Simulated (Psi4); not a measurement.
**C5H6 (2-methyl-1-buten-3-yne) at PBE/def2-SVP**

What is the vertical ionisation energy of C5H6 (2-methyl-1-buten-3-yne) at PBE/def2-SVP? 

The calculation is run with Psi4 1.11.

2 further runs of the same task are left out: 2 set aside as unsound or not needed.

**Experimental background.**

NIST CCCBDB quotes, for the gas: dipole moment 0.51 D.

How close the calculation comes is told below.

## 1. The system as given

C5H6 has 11 atoms, charge 0, and is taken as a singlet. As SMILES, `C#CC(=C)C`. The shape is that of a PBE0-D4/def2-TZVP optimisation.

Bond lengths: C1–C2 1.203 Å, C2–C3 1.426 Å, C3–C4 1.335 Å, C3–C5 1.500 Å, C1–H6 1.064 Å, C4–H7 1.084 Å, C4–H8 1.082 Å, C5–H9 1.093 Å, C5–H10 1.093 Å, C5–H11 1.090 Å. Some angles: C1–C2–C3 177.6°, C2–C3–C4 120.8°, C2–C3–C5 116.1°, C4–C3–C5 123.1°, C2–C1–H6 179.2°, C3–C4–H7 120.7°, C3–C4–H8 121.4°, C3–C5–H9 110.6°, C3–C5–H10 110.6°, C3–C5–H11 110.8°.

## 2. Energy and gradient at PBE/def2-SVP

c5h6.xyz reads:

```xyz
11
C5H6
C     -1.345100     1.765600     1.023600
C     -0.786700     0.836000     0.502900
C     -0.073000    -0.237900    -0.105500
C     -0.718400    -1.309500    -0.570900
C      1.416500    -0.080200    -0.182900
H     -1.852900     2.580700     1.482100
H     -0.174900    -2.125300    -1.033200
H     -1.795300    -1.393800    -0.500600
H      1.842600     0.040200     0.816500
H      1.678700     0.815000    -0.752400
H      1.874100    -0.947800    -0.659100
```

run.py reads:

```python
import numpy as np
from ase.calculators.psi4 import Psi4
from ase.io import read

mol = read('c5h6.xyz')
calc = Psi4(atoms=mol, method='pbe', basis='def2-SVP', memory='1600MB', num_threads=1, charge=0, multiplicity=1, label='psi4-calc', reference='rks')
calc.psi4.set_options({'puream': True, 'e_convergence': 1e-09, 'd_convergence': 1e-08, 'scf_type': 'pk', 'dft_radial_points': 99, 'dft_spherical_points': 590})
mol.calc = calc

forces = mol.get_forces()
print(f'energy: {mol.get_potential_energy():.6f} eV')
print('forces / eV A^-1')
print(np.round(forces, 5))
```

Run with:

```console
$ python run.py
```

psi4-calc.dat, shortened:

```text
[...]
  Running in c1 symmetry.
[...]
  Nuclear repulsion =  143.477209785200586
[...]
  Multiplicity = 1
[...]
  Nalpha       = 18
  Nbeta        = 18
[...]
    Number of basis functions: 100
[...]
   @RKS iter   1:  -193.12826784313668   -1.13122e-01   9.17066e-03 DIIS/ADIIS
[...]
   @RKS iter  13:  -193.64242567281670   -6.82121e-13   2.80116e-09 DIIS
[...]
    Orbital Energies [Eh]
    ---------------------
    Doubly Occupied:
       1A     -9.924729     2A     -9.899448     3A     -9.896876
       4A     -9.896486     5A     -9.892994     6A     -0.743036
       7A     -0.657254     8A     -0.622638     9A     -0.541561
      10A     -0.462047    11A     -0.430370    12A     -0.396136
      13A     -0.379243    14A     -0.342473    15A     -0.326329
      16A     -0.284591    17A     -0.244283    18A     -0.214678
[...]
  @RKS Final Energy:  -193.64242567281670
   => Energetics <=
    Nuclear Repulsion Energy =            143.4772097852005857
    One-Electron Energy =                -543.1906821582756493
    Two-Electron Energy =                 235.0532264486221550
    DFT Exchange-Correlation Energy =     -28.9821797483637731
    Empirical Dispersion Energy =           0.0000000000000000
    VV10 Nonlocal Energy =                  0.0000000000000000
    Total Energy =                       -193.6424256728166995
[...]
 Multipole Moments:
 ------------------------------------------------------------------------------------
     Multipole            Electronic (a.u.)      Nuclear  (a.u.)        Total (a.u.)
 ------------------------------------------------------------------------------------
 L = 1.  Multiply by 2.5417464519 to convert [e a0] to [Debye]
 Dipole X            :         -2.6861776            2.8788299            0.1926523
 Dipole Y            :          1.8295985           -1.8734358           -0.0438373
 Dipole Z            :          1.1904602           -1.2326114           -0.0421512
 Magnitude           :                                                    0.2020232
[...]
  -Total Gradient:
     Atom            X                  Y                   Z
    ------   -----------------  -----------------  -----------------
       1        0.016320378554    -0.027291743785    -0.015276376152
       2       -0.018188471071     0.030071078645     0.016855774715
       3       -0.007138981748    -0.013690067805    -0.006060315229
       4        0.006178447264     0.010912338671     0.004780379521
       5        0.003925844856     0.001350717170     0.000127058823
       6        0.006114174685    -0.009834803185    -0.005528278833
       7       -0.005762322252     0.009257438454     0.005200811804
       8        0.011968968969     0.001248601006    -0.000632530900
       9       -0.004781379760    -0.001427473680    -0.009611495639
      10       -0.003263420862    -0.008939320922     0.005445328349
      11       -0.005373811130     0.008343568532     0.004699865945
[...]
```

Standard output:

```text
energy: -5269.278796 eV
forces / eV A^-1
[[-0.83923  1.4034   0.78554]
 [ 0.93529 -1.54632 -0.86676]
 [ 0.3671   0.70397  0.31163]
 [-0.31771 -0.56114 -0.24582]
 [-0.20188 -0.06946 -0.00653]
 [-0.3144   0.50573  0.28428]
 [ 0.29631 -0.47604 -0.26744]
 [-0.61547 -0.06421  0.03253]
 [ 0.24587  0.0734   0.49424]
 [ 0.16781  0.45968 -0.28001]
 [ 0.27633 -0.42904 -0.24168]]
```

It took 34 s on 1 thread of Intel Xeon Platinum 8488C (Sapphire Rapids), shared host; peak memory 0.79 GiB.

## 3. The doublet cation: the energy at UPBE/def2-SVP

input.json reads:

```json
{
  "schema_name": "qcschema_input",
  "schema_version": 1,
  "molecule": {
    "schema_name": "qcschema_molecule",
    "schema_version": 2,
    "symbols": ["C", "C", "C", "C", "C", "H", "H", "H", "H", "H", "H"],
    "geometry": [-2.54187061, 3.33650045, 1.93432366, -1.48664754, 1.57981104, 0.95034327, -0.13795001, -0.44956585, -0.19936611, -1.35757925, -2.47459636, -1.07884464, 2.67679706, -0.15155604, -0.34563091, -3.50147354, 4.87681621, 2.80076309, -0.3305131, -4.01623493, -1.95246503, -3.39262531, -2.63390027, -0.9459969, 3.48200936, 0.07596699, 1.54296138, 3.17228325, 1.54012679, -1.42182994, 3.54153573, -1.79108242, -1.24551849],
    "molecular_charge": 1,
    "molecular_multiplicity": 2,
    "fix_symmetry": "c1",
    "fix_com": true,
    "fix_orientation": true
  },
  "driver": "energy",
  "model": {
    "method": "pbe",
    "basis": "def2-SVP"
  },
  "keywords": {
    "reference": "uks",
    "puream": true,
    "e_convergence": 1e-09,
    "d_convergence": 1e-08,
    "scf_type": "pk",
    "dft_radial_points": 99,
    "dft_spherical_points": 590,
    "maxiter": 200,
    "scf_properties": ["QUADRUPOLE", "LOWDIN_CHARGES", "DIPOLE"]
  }
}
```

Run with:

```console
$ psi4 --qcschema input.json -n 1 --memory 1600MB
```

stdout, shortened:

```text
[...]
  Running in c1 symmetry.
[...]
  Nuclear repulsion =  143.477209800662166
[...]
  Multiplicity = 2
[...]
  Nalpha       = 18
  Nbeta        = 17
[...]
    Number of basis functions: 100
[...]
   @UKS iter   1:  -192.98941338855525    2.57321e-02   7.45869e-03 DIIS/ADIIS
[...]
   @UKS iter  16:  -193.31396719890867   -8.86757e-12   7.99127e-09 DIIS
[...]
   @S^2 Observed:                7.563733441E-01
[...]
  @UKS Final Energy:  -193.31396719890867
   => Energetics <=
    Nuclear Repulsion Energy =            143.4772098006621661
    One-Electron Energy =                -534.6900484136463092
    Two-Electron Energy =                 226.5769890472843997
    DFT Exchange-Correlation Energy =     -28.6781176332089593
    Empirical Dispersion Energy =           0.0000000000000000
    VV10 Nonlocal Energy =                  0.0000000000000000
    Total Energy =                       -193.3139671989086708
[...]
 Multipole Moments:
 ------------------------------------------------------------------------------------
     Multipole            Electronic (a.u.)      Nuclear  (a.u.)        Total (a.u.)
 ------------------------------------------------------------------------------------
 L = 1.  Multiply by 2.5417464519 to convert [e a0] to [Debye]
 Dipole X            :         13.3704857          -14.1122857           -0.7418001
 Dipole Y            :         -8.8701080            9.0952518            0.2251439
 Dipole Z            :         -6.1441293            6.3428657            0.1987364
 Magnitude           :                                                    0.8002832
 L = 2.  Multiply by 1.3450342976 to convert [e a0^2] to [Debye ang]
 Quadrupole XX       :       -178.4410073          164.8008353          -13.6401720
 Quadrupole XY       :         51.8382490          -54.8884208           -3.0501718
[...]
```

The result, in JSON:

```text
{
 "driver": "energy",
 "model": {
  "method": "pbe",
  "basis": "def2-SVP"
 },
 "success": true,
 "return_result": -193.31396719890867,
 "properties": {
  "calcinfo_nbasis": 100,
  "calcinfo_nmo": 100,
  "calcinfo_nalpha": 18,
  "calcinfo_nbeta": 17,
  "calcinfo_natom": 11,
  "nuclear_repulsion_energy": 143.47720980066217,
  "return_energy": -193.31396719890867,
  "scf_one_electron_energy": -534.6900484136463,
  "scf_two_electron_energy": 226.5769890472844,
  "scf_xc_energy": -28.67811763320896,
  "scf_dipole_moment": [-0.7418000522785633, 0.2251438531446759, 0.19873638608332556],
  "scf_total_energy": -193.31396719890867,
  "scf_iterations": 16
 }
}
```

Wall time 45 s (1 thread of Intel Xeon Platinum 8488C (Sapphire Rapids), shared host); peak memory 0.79 GiB.

## 4. Results

At PBE/def2-SVP:

| quantity | value |
| --- | --- |
| singlet C5H6: total energy | -193.64243 Eh |
| singlet C5H6: dipole moment | 0.51 D |
| singlet C5H6: HOMO energy | -5.84 eV |
| singlet C5H6: LUMO energy | -1.50 eV |
| singlet C5H6: HOMO–LUMO gap | 4.34 eV |
| singlet C5H6: largest force on an atom | 2.004 eV/Å |
| doublet cation: total energy | -193.31397 Eh |
| doublet cation: HOMO energy (highest over α and β) | -13.03 eV |
| doublet cation: LUMO energy (lowest over α and β) | -12.00 eV |
| doublet cation: ⟨S²⟩ | 0.756 |
| vertical ionisation energy (to the doublet cation) | 8.938 eV |

**Reading.** The vertical ionisation energy comes to 8.94 eV (862 kJ/mol). The largest force (singlet C5H6) is 2.00 eV/Å: the shape isn't a stationary point for this species at this level. −ε(HOMO) before ionisation, 5.84 eV, is 3.10 eV below this ionisation energy. At PBE/def2-SVP: The measured dipole moment is 0.51 D (NIST CCCBDB); the computed value is within 0.01 D.
